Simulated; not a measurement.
According to the unnamed program at the PBE+D3(BJ) level (PAW), Ba in the bcc (W type) structure (Im-3m) relaxes to a = 4.919 Å.

Electronic character: metallic (no gap).

Measured, for comparison: a (Å) 4.995 [static lattice; 0 K; as given in Gábor I. Csonka, John P. Perdew, Adrienn Ruzsinszky et al., Physical Review B (2009), arXiv:0903.4037] against 4.919. The calculation is for a static lattice.

The cell was relaxed with PBE+D3(BJ) under the symmetry of its start. The pairwise dispersion correction was not fitted to metals. Spin–orbit coupling is left out wherever it is not named.

Potentials: the earlier of the program's two PAW sets.
